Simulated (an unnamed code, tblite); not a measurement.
# The cluster Te₂Mo+: which spin state is lowest

Is the doublet the ground state of the cluster Te₂Mo+? Other spin states are computed and compared level by level.

Program: unnamed code, Gaussian basis. Level of theory: as each input shows. These are calculated values, not measurements.

Plan: quartet, relaxed (GFN1-xTB, GFN2-xTB, PBE0-D4/def2-TZVP, PBE-D4/def2-TZVP, r2SCAN-D4/def2-TZVP, B3LYP-D4/def2-TZVP, r2SCANh-D4/def2-TZVP, B97M-V/def2-TZVP, CAM-B3LYP-D4/def2-TZVP, LDA/def2-TZVP, CCSD(T)/def2-SVP, MP2/def2-TZVP, RPA/def2-TZVP); the doublet's energies come from earlier runs.

**1. The geometry**

The doublet was relaxed beforehand with PBE0-D4/def2-TZVP. At that level it is the lowest of the isomers that a small search found.

3 atoms, charge 1, spin multiplicity 2.

Atoms are counted from 1 here; the program's logs count them from 0.

Bond lengths: Mo1–Te2 2.457 Å, Mo1–Te3 2.457 Å. Angles: Te2–Mo1–Te3 107.4°.

Mo, Te take a core potential in the def2 sets. No spin-orbit coupling is included. The ion is computed in the gas phase, without counter-ions or solvent.

**2. Relaxing the quartet**

in.yaml reads:

```yaml
crystal:
  periodic: [false, false, false]
  atoms:
    - {symbol: Mo, position_ang: [0.541043, 0.746931, -0.298776]}
    - {symbol: Te, position_ang: [0.632254, -0.322766, 1.910953]}
    - {symbol: Te, position_ang: [-1.173297, -0.424175, -1.612176]}
basis:
  gaussian: {orbitals: def2-TZVP}
total_charge: 1
magnetization: {spin_polarized: true, initial_magnetization: 3}
hamiltonian: {xc: pbe0, dispersion: d4}
scf: {lower_state_search: "off"}
output: {orbitals: {seedname: orbitals}}
relax: {f_tol: 0.02, max_steps: 100}
```

The run is started by

```bash
dft run in.yaml --threads 4 --pin off --events-out ev --progress --plain --max-ram 3916MiB
```

The log of the run, shortened:

```text
Functional definition: PBE0
  name "PBE0"
  cite "Adamo & Barone, J. Chem. Phys. 110, 6158 (1999) doi:10.1063/1.478522"
  cite "Perdew, Burke & Ernzerhof, Phys. Rev. Lett. 77, 3865 (1996) doi:10.1103/PhysRevLett.77.3865"
  parent pbe
[...]
1254 factors; their error is unknown
[...]
mean field -16435.59110227 eV, -603.9968325645 hartree, gradient 1.6e-6 eV, S^2 3.851087; 0 other end points of the search recorded, 0 dependent functions left out
[...]
reference -16435.59113210 eV, -603.9968336608 hartree; 32, 29 occupied and 108, 111 virtual orbitals, 1254 factors
relax step   1: F+E_penalty+E_count = -16435.71663632 eV  Δ(F+E_penalty+E_count) = +0.000e0 eV  max|allowed force component| = 4.186e-1 eV/Å  Δτ_max = 0.0000 Å  (34 SCF iters, accepted)
[...]
relax step   2: F+E_penalty+E_count = -16435.81625251 eV  Δ(F+E_penalty+E_count) = -9.962e-2 eV  max|allowed force component| = 3.233e-2 eV/Å  Δτ_max = 0.1952 Å  (45 SCF iters, accepted)
[...]
relax step   3: F+E_penalty+E_count = -16435.81628716 eV  Δ(F+E_penalty+E_count) = -3.465e-5 eV  max|allowed force component| = 1.847e-2 eV/Å  Δτ_max = 0.0025 Å  (43 SCF iters, accepted)
Total energy: -16435.81631723 eV, -604.0051090616 hartree
Atom 0 at     0.615583     0.849837    -0.339939 Å, force    -0.013377    -0.018468     0.007387 eV/Å
Atom 1 at     0.511198    -0.378925     1.768045 Å, force     0.001161     0.008923    -0.014479 eV/Å
Atom 2 at    -1.126781    -0.470922    -1.428105 Å, force     0.012216     0.009544     0.007092 eV/Å
Dipole moment:     0.340054     0.469460    -0.187786 e Å
Checks for a lower state left out: stability, starts, cluster_reference, orbital_swaps, neighbouring_geometries, increment
```

Wall time 12 s (4 threads of Arm Neoverse V1, shared host).

Along the way:

```
step  energy from step 1 (eV)  largest force component (eV/Å)
   1                   0.0000                          0.4186
   2                  -0.0996                          0.0323
   3                  -0.0997                          0.0185
```

Close pairs (by a distance rule), those that changed most:

```
   bond  before (Å)  after (Å)  change (Å)
Mo1–Te2       2.457      2.442      -0.015
Mo1–Te3       2.457      2.442      -0.015
```

**3. Quartet, first pass, PBE0-D4/def2-SVP**

start.molden holds the orbitals of an earlier run on this state, given as this run's starting guess.

in.yaml reads:

```yaml
crystal:
  periodic: [false, false, false]
  atoms:
    - {symbol: Mo, position_ang: [0.615583, 0.849837, -0.339939]}
    - {symbol: Te, position_ang: [0.511198, -0.378925, 1.768045]}
    - {symbol: Te, position_ang: [-1.126781, -0.470922, -1.428105]}
basis:
  gaussian: {orbitals: def2-SVP, initial_orbitals: start.molden}
total_charge: 1
magnetization: {spin_polarized: true, initial_magnetization: 3}
hamiltonian: {xc: pbe0, dispersion: d4}
output: {orbitals: {seedname: orbitals}}
```

The command is unchanged.

The log of the run, shortened:

```text
Functional definition: PBE0
  name "PBE0"
  cite "Adamo & Barone, J. Chem. Phys. 110, 6158 (1999) doi:10.1063/1.478522"
  cite "Perdew, Burke & Ernzerhof, Phys. Rev. Lett. 77, 3865 (1996) doi:10.1103/PhysRevLett.77.3865"
  parent pbe
[...]
993 factors; integrals over basis functions are off by at most 1.7e-4 eV
[...]
mean field -16434.47862851 eV, -603.9559499080 hartree, gradient 5.3e-6 eV, S^2 3.860665; 5 other end points of the search recorded, 0 dependent functions left out
reference -16434.47865772 eV, -603.9559509813 hartree; 32, 29 occupied and 51, 54 virtual orbitals, 993 factors
Total energy: -16434.60887402 eV, -603.9607363422 hartree
```

Run time: 8.5 s. Hardware: 4 threads of Arm Neoverse V1, shared host.

Report: HOMO -10.95 eV, LUMO -9.45 eV (over both spins); ⟨S²⟩ 3.861 (pure: 3.75).

**4. Quartet, GFN1-xTB**

Tight binding, by tblite at 300 K electronic temperature and without a spin-polarisation term:

```python
tblite.interface.Calculator('GFN1-xTB', numbers, positions, charge=1, uhf=3).singlepoint()
```

Energy -247.4251 eV.

**5. Quartet, GFN2-xTB**

Tight binding, by tblite at 300 K electronic temperature and without a spin-polarisation term:

```python
tblite.interface.Calculator('GFN2-xTB', numbers, positions, charge=1, uhf=3).singlepoint()
```

Energy -210.0421 eV.

**6. Quartet, PBE0-D4/def2-TZVP**

in.yaml, as its differences from that of step 3:

```diff
@@ -7,3 +7,3 @@
 basis:
-  gaussian: {orbitals: def2-SVP, initial_orbitals: start.molden}
+  gaussian: {orbitals: def2-TZVP, initial_orbitals: start.molden}
 total_charge: 1
@@ -11,2 +11,3 @@
 hamiltonian: {xc: pbe0, dispersion: d4}
+scf: {omitted_lower_state_checks: [starts]}
 output: {orbitals: {seedname: orbitals}}
```

The command is unchanged.

The log of the run:

```text
Functional definition: PBE0
  name "PBE0"
  cite "Adamo & Barone, J. Chem. Phys. 110, 6158 (1999) doi:10.1063/1.478522"
  cite "Perdew, Burke & Ernzerhof, Phys. Rev. Lett. 77, 3865 (1996) doi:10.1103/PhysRevLett.77.3865"
  parent pbe
  parameter a = 0.25
  parameter kappa = 0.804
  parameter beta = 0.06672455060314922
  exchange = (1 - a)*pbe_x(kappa = kappa, mu = beta*pi^2/3) + a*exact_x
  correlation = pbe_c(beta = beta)
these checks for a lower state are left out or cut short: starts
1254 factors; their error is unknown
mean field evaluation 1: about -16434.9171 eV, gradient 1.6e1 eV
mean field evaluation 2: about -16435.3179 eV, gradient 4.7e-1 eV
mean field evaluation 4: about -16435.6855 eV, gradient 5.3e-1 eV
mean field evaluation 8: about -16435.6861 eV, gradient 3.4e-5 eV
mean field -16435.68607088 eV, -604.0003225966 hartree, gradient 9.5e-6 eV, S^2 3.865275; 0 other end points of the search recorded, 0 dependent functions left out
reference -16435.68610094 eV, -604.0003237014 hartree; 32, 29 occupied and 108, 111 virtual orbitals, 1254 factors
Total energy: -16435.81631724 eV, -604.0051090623 hartree
Checks for a lower state left out: starts
```

It took 11 s on 4 threads of Arm Neoverse V1, shared host; peak memory 0.71 GiB.

HOMO -10.90 eV, LUMO -9.34 eV (over both spins); ⟨S²⟩ 3.865 (pure: 3.75).

**7. Quartet, PBE-D4/def2-TZVP**

in.yaml, as its differences from that of step 6:

```diff
@@ -10,3 +10,3 @@
 magnetization: {spin_polarized: true, initial_magnetization: 3}
-hamiltonian: {xc: pbe0, dispersion: d4}
+hamiltonian: {xc: pbe, dispersion: d4}
 scf: {omitted_lower_state_checks: [starts]}
```

The command is unchanged.

The log of the run:

```text
Functional definition: PBE
  name "PBE"
  cite "Perdew, Burke & Ernzerhof, Phys. Rev. Lett. 77, 3865 (1996) doi:10.1103/PhysRevLett.77.3865"
  parent pbe
  parameter kappa = 0.804
  parameter beta = 0.06672455060314922
  exchange = pbe_x(kappa = kappa, mu = beta*pi^2/3)
  correlation = pbe_c(beta = beta)
these checks for a lower state are left out or cut short: starts
1080 factors; their error is unknown
mean field evaluation 1: about -16436.4734 eV, gradient 4.9e0 eV
mean field evaluation 2: about -16436.5980 eV, gradient 2.3e-1 eV
mean field evaluation 4: about -16436.3489 eV, gradient 5.2e-1 eV
mean field evaluation 8: about -16436.3491 eV, gradient 2.6e-5 eV
mean field -16436.34905705 eV, -604.0246868892 hartree, gradient 7.8e-6 eV, S^2 3.791990; 0 other end points of the search recorded, 0 dependent functions left out
reference -16436.34909790 eV, -604.0246883904 hartree; 32, 29 occupied and 108, 111 virtual orbitals, 1080 factors
Total energy: -16436.50105900 eV, -604.0302728577 hartree
Checks for a lower state left out: starts
```

Run time: 7 s. Hardware: 4 threads of Arm Neoverse V1, shared host.

HOMO -9.77 eV, LUMO -10.08 eV (over both spins; with the spin held, an empty level of the minority spin lies below the top filled one); ⟨S²⟩ 3.792 (pure: 3.75).

**8. Quartet, r2SCAN-D4/def2-TZVP**

in.yaml, as its differences from that of step 7:

```diff
@@ -10,3 +10,3 @@
 magnetization: {spin_polarized: true, initial_magnetization: 3}
-hamiltonian: {xc: pbe, dispersion: d4}
+hamiltonian: {xc: r2scan, dispersion: d4}
 scf: {omitted_lower_state_checks: [starts]}
```

Launched as before.

The log of the run, shortened:

```text
Functional definition: r2SCAN
  name "r2SCAN"
  cite "Furness, Kaplan, Ning, Perdew & Sun, J. Phys. Chem. Lett. 11, 8208 (2020) doi:10.1021/acs.jpclett.0c02405"
  cite "Furness, Kaplan, Ning, Perdew & Sun, J. Phys. Chem. Lett. 11, 9248 (2020) doi:10.1021/acs.jpclett.0c03077"
  parent r2scan
[...]
1080 factors; their error is unknown
[...]
mean field -16442.35630410 eV, -604.2454491465 hartree, gradient 1.9e-6 eV, S^2 3.846561; 0 other end points of the search recorded, 0 dependent functions left out
reference -16442.35632119 eV, -604.2454497744 hartree; 32, 29 occupied and 108, 111 virtual orbitals, 1080 factors
Total energy: -16442.38215867 eV, -604.2463992843 hartree
Checks for a lower state left out: starts
```

It took 20 s on 4 threads of Arm Neoverse V1, shared host.

Report: HOMO -10.16 eV, LUMO -9.95 eV (over both spins); ⟨S²⟩ 3.847 (pure: 3.75).

**9. Quartet, B3LYP-D4/def2-TZVP**

in.yaml, as its differences from that of step 8:

```diff
@@ -10,3 +10,3 @@
 magnetization: {spin_polarized: true, initial_magnetization: 3}
-hamiltonian: {xc: r2scan, dispersion: d4}
+hamiltonian: {xc: {name: B3LYP}, dispersion: d4}
 scf: {omitted_lower_state_checks: [starts]}
```

Same command.

The log of the run, shortened:

```text
Functional definition: B3LYP
  name "B3LYP"
  cite "Stephens, Devlin, Chabalowski & Frisch, J. Phys. Chem. 98, 11623 (1994) doi:10.1021/j100096a001"
  cite "Becke, Phys. Rev. A 38, 3098 (1988) doi:10.1103/PhysRevA.38.3098"
  cite "Lee, Yang & Parr, Phys. Rev. B 37, 785 (1988) doi:10.1103/PhysRevB.37.785"
  cite "Vosko, Wilk & Nusair, Can. J. Phys. 58, 1200 (1980) doi:10.1139/p80-159"
[...]
1217 factors; their error is unknown
[...]
mean field -16440.81799643 eV, -604.1889173823 hartree, gradient 4.4e-6 eV, S^2 3.803339; 0 other end points of the search recorded, 0 dependent functions left out
reference -16440.81821272 eV, -604.1889253308 hartree; 32, 29 occupied and 108, 111 virtual orbitals, 1217 factors
Total energy: -16441.07471632 eV, -604.1983516642 hartree
Checks for a lower state left out: starts
```

Run time: 11 s. Hardware: 4 threads of Arm Neoverse V1, shared host; peak memory 0.7 GiB.

From the report: HOMO -10.69 eV, LUMO -9.56 eV (over both spins); ⟨S²⟩ 3.803 (pure: 3.75).

**10. Quartet, r2SCANh-D4/def2-TZVP**

in.yaml, as its differences from that of step 9:

```diff
@@ -10,3 +10,3 @@
 magnetization: {spin_polarized: true, initial_magnetization: 3}
-hamiltonian: {xc: {name: B3LYP}, dispersion: d4}
+hamiltonian: {xc: {name: r2SCANh}, dispersion: d4}
 scf: {omitted_lower_state_checks: [starts]}
```

Launched as before.

The log of the run, shortened:

```text
Functional definition: r2SCANh
  name "r2SCANh"
  cite "Bursch, Neugebauer, Ehlert & Grimme, J. Chem. Phys. 156, 134105 (2022) doi:10.1063/5.0086040"
  cite "Furness, Kaplan, Ning, Perdew & Sun, J. Phys. Chem. Lett. 11, 8208 (2020) doi:10.1021/acs.jpclett.0c02405"
  cite "Furness, Kaplan, Ning, Perdew & Sun, J. Phys. Chem. Lett. 11, 9248 (2020) doi:10.1021/acs.jpclett.0c03077"
  parent r2scan
[...]
1086 factors; their error is unknown
[...]
mean field -16441.04448141 eV, -604.1972405518 hartree, gradient 3.5e-6 eV, S^2 4.183509; 1 other end points of the search recorded, 0 dependent functions left out
reference -16441.04449704 eV, -604.1972411260 hartree; 32, 29 occupied and 108, 111 virtual orbitals, 1086 factors
Total energy: -16441.07538665 eV, -604.1983762984 hartree
Checks for a lower state left out: starts
```

Run time: 39 s. Hardware: 4 threads of Arm Neoverse V1, shared host; peak memory 0.7 GiB.

From the report: HOMO -10.54 eV, LUMO -9.59 eV (over both spins); ⟨S²⟩ 4.184 (pure: 3.75); the next solution that the search met lies 0.018 eV higher. Doubts: spin contamination.

(Part 1 of 2 ends here.)
